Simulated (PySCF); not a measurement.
**UPBE/6-31G run of OH (SMILES [OH])**

Aim: the energy change on altering one bond length of OH at UPBE/6-31G, from 2 runs. The job is set up through a Python script.

The results are computed with PySCF 2.14.0.

9 further runs of the same task are left out: 9 set aside as unsound or not needed.

**What is known from experiment.**

The best established values for the free radical concern the A ²Σ⁺–X ²Π transition. Comb-referenced laser-induced fluorescence on a cold molecular beam puts the v = 0 origin of A at 971954529.2 MHz for ¹⁶OH and at 973940524.8 MHz for ¹⁶OD, the latter with errors of 0.021 and 0.062 MHz [1]. These are origins of an effective Hamiltonian written in N². The stretch is softer in A than in X, so zero-point energy lowers the origin by roughly 280 cm⁻¹ in OH and 200 cm⁻¹ in OD relative to the difference between the potential minima.

For OD, a fit to earlier term values gives 32528.873 cm⁻¹, counted from the lowest X level [2]. This is about 42 cm⁻¹ above the beam value because the zero of energy differs.

The rotational constants of A (v = 0) are 508601.5809 ± 0.0053 MHz for OH and 271124.841 ± 0.013 MHz for OD [1]. For X (v = 0), a global fit from earlier work gives 555661.4693 and 296158.6891 MHz [1], while another set based on earlier data has 18.5504 and 9.8831 cm⁻¹ [2]. The two OH values differ by about 0.016 cm⁻¹, probably through the form of the Hamiltonian. The spin-orbit constant of X in OH, also from earlier data, is −139.0746 cm⁻¹ [2].

Hyperfine constants of A (v = 0) come from fits that join the beam lines to earlier splittings. For the proton, b_F is 772.077 ± 0.026 MHz and c is 161.732 ± 0.068 MHz; for the deuteron they are 118.468 ± 0.020 and 24.863 ± 0.056 MHz, with eQq₀ = 0.277 ± 0.026 MHz [1]. The ratios of H to D, near 6.5, are those expected from the nuclear moments.

The D ²Σ⁻ state was measured by vacuum-ultraviolet Fourier-transform absorption in discharges through water vapour and helium. Counted from the lowest X level, its v = 0 and v = 1 origins are 81798.3457 ± 0.0084 and 84361.745 ± 0.033 cm⁻¹ in OH, and 81904.8700 ± 0.0092 and 83813.5024 ± 0.0059 cm⁻¹ in OD [2]. The vibrational intervals are thus 2563.40 and 1908.63 cm⁻¹. In OD, B is 8.22893 ± 0.00045 cm⁻¹ for v = 0 and 8.0568 ± 0.0059 cm⁻¹ for v = 1 [2].

Matrix values are less direct. The OH stretch lies at 3548.5 cm⁻¹ in irradiated, carbon-doped solid argon at 10 K [4]. A harmonic frequency for the free radical should be roughly 190 cm⁻¹ higher, mostly through anharmonicity, with some 20 cm⁻¹ due to the matrix. In solid neon at 7 K, OH from photolysed trace water shows sharp lines at 308 and 283 nm [3], which match the 0–0 and 1–0 bands of A–X.

The most doubtful value for structural comparison is B = 15.201 ± 0.014 cm⁻¹ for D (v = 0) in OH, a locally perturbed level fitted with higher-order terms [2]. It is about two per cent below what mass scaling from OD gives.

Sources

[1] "Precision spectra of $A\, ^2\Sigma^+,v'=0 \leftarrow X\, ^2\Pi_{3/2},v''=0,J''=3/2$ transitions in $^{16}$OH and $^{16}$OD" (2018, arXiv:1805.10194)
[2] "High-resolution one-photon absorption spectroscopy of the $D\,{}^2\Sigma^- \leftarrow X\,{}^2\Pi$ system of radical OH and OD" (2017, arXiv:1709.02509)
[3] "Can neutral and ionized PAHs be carriers of the UV extinction bump and the diffuse interstellar bands?" (2011, arXiv:1108.2972)
[4] "Laboratory experiments on the low temperature formation of carbonaceous grains in the ISM" (2017, arXiv:1710.08445)

This is context; the session makes no direct comparison.

### Step 1. Starting point

OH has 2 atoms, charge 0, and is taken as a doublet. As SMILES, `[OH]`. Geometry: relaxed at GFN2-xTB.

Bond lengths: O1–H2 0.963 Å.

### Step 2. A single-point energy at UPBE/6-31G

Contents of calc.py:

```python
# [OH]
from pyscf import gto, dft

mol = gto.Mole()
mol.atom = 'O 0.411770 -0.131830 0.212430; H -0.411770 0.131830 -0.212430'
mol.verbose = 3
mol.spin = 1
mol.basis = '6-31g'
mol.max_memory = 1860
mol.build()

mf = dft.UKS(mol, xc='pbe')
mf.grids.level = 5
mf.conv_tol = 1e-10
mf.kernel()
if not mf.converged:
    mf = mf.newton().run(mf.mo_coeff, mf.mo_occ)

etot = mf.e_tot
print('E(%s) = %.9f' % ('PBE', etot))
```

Started as:

```bash
$ OMP_NUM_THREADS=1 python calc.py
```

Standard output:

```text
converged SCF energy = -75.620810278271  <S^2> = 0.7509611  2S+1 = 2.0009609
E(PBE) = -75.620810278
```

Run time: 1.4 s. Hardware: 1 thread of Intel Xeon Platinum 8375C at 2.90GHz (Ice Lake), shared host; peak memory 0.16 GiB.

### Step 3. The distorted shape

Contents of run.py:

```python
from pyscf import gto, dft

mol = gto.M(
    atom='''
O      1.894170    -0.606427     0.977193
H     -0.411770     0.131830    -0.212430
''',
    spin=1,
    max_memory=1860,
    basis='6-31g',
    verbose=4,
    charge=0,
)

mf = dft.UKS(mol, xc='pbe')
mf.grids.level = 5
mf.conv_tol = 1e-10
mf.kernel()
if not mf.converged:
    mf = mf.newton().run(mf.mo_coeff, mf.mo_occ)

e_final = mf.e_tot
print('E = %.10f Eh' % e_final)
```

Started as:

```bash
$ OMP_NUM_THREADS=1 python run.py
```

Standard output:

```text
PySCF version 2.14.0

[INPUT] num. atoms = 2
[INPUT] num. electrons = 9
[INPUT] charge = 0
[INPUT] spin (= nelec alpha-beta = 2S) = 1
[INPUT] symmetry False subgroup None
[INPUT] Mole.unit = angstrom
[INPUT] Symbol           X                Y                Z      unit          X                Y                Z       unit  Magmom
[INPUT]  1 O      1.894170000000  -0.606427000000   0.977193000000 AA    3.579462533367  -1.145980944542   1.846627140842 Bohr   0.0
[INPUT]  2 H     -0.411770000000   0.131830000000  -0.212430000000 AA   -0.778132526312   0.249122595001  -0.401434520641 Bohr   0.0

nuclear repulsion = 1.56926923220922
number of shells = 7
number of NR pGTOs = 26
number of NR cGTOs = 11
basis = 6-31g
ecp = {}

******** <class 'pyscf.dft.uks.UKS'> ********
method = UKS
initial guess = minao
damping factor = 0
level_shift factor = 0
DIIS = <class 'pyscf.scf.diis.CDIIS'>
diis_start_cycle = 1
diis_space = 8
diis_damp = 0
SCF conv_tol = 1e-10
SCF conv_tol_grad = None
SCF max_cycles = 50
direct_scf = True
direct_scf_tol = 1e-13
number electrons alpha = 5  beta = 4
XC library pyscf.dft.libxc version 7.0.0
    S. Lehtola, C. Steigemann, M. J.T. Oliveira, and M. A.L. Marques.,  SoftwareX 7, 1–5 (2018)
XC functionals = pbe
    J. P. Perdew, K. Burke, and M. Ernzerhof.,  Phys. Rev. Lett. 77, 3865 (1996)
    J. P. Perdew, K. Burke, and M. Ernzerhof.,  Phys. Rev. Lett. 78, 1396 (1997)
    J. P. Perdew, K. Burke, and M. Ernzerhof.,  Phys. Rev. Lett. 77, 3865 (1996)
    J. P. Perdew, K. Burke, and M. Ernzerhof.,  Phys. Rev. Lett. 78, 1396 (1997)
radial grids:
    Treutler-Ahlrichs [JCP 102, 346 (1995); DOI:10.1063/1.469408] (M4) radial grids

[... 11 lines left out ...]
WARN: beta  nocc = 4  HOMO -0.327670104314479 >= LUMO -0.327670074287784
[... 110 lines left out ...]
converged SCF energy = -75.4731922114257  <S^2> = 1.6724432  2S+1 = 2.773044
E = -75.4731922114 Eh
```

It took 2.8 s on 1 thread of Intel Xeon Platinum 8375C at 2.90GHz (Ice Lake), shared host; peak memory 0.16 GiB.

### Step 4. Results

At UPBE/6-31G:

| quantity | value |
| --- | --- |
| first shape: total energy | -75.62081 Eh |
| first shape: dipole moment | 1.95 D |
| first shape: HOMO energy (highest over α and β) | -6.43 eV |
| first shape: LUMO energy (lowest over α and β) | -5.73 eV |
| first shape: ⟨S²⟩ | 0.751 |
| distorted shape: total energy | -75.47319 Eh |
| distorted shape: dipole moment | 0.60 D |
| distorted shape: HOMO energy (highest over α and β) | -6.43 eV |
| distorted shape: LUMO energy (lowest over α and β) | -5.54 eV |
| distorted shape: ⟨S²⟩ | 1.672 |
| energy change with the O1–H2 bond stretched from 0.963 to 2.698 Å | 4.017 eV |

What this shows: With the O1–H2 bond stretched from 0.963 to 2.698 Å the energy rises by 4.02 eV (93 kcal/mol). The first shape isn't relaxed at this level, so the change isn't measured from a minimum. ⟨S²⟩ (distorted shape) is 1.67 where a pure doublet has 0.75: the reference is spin-contaminated.
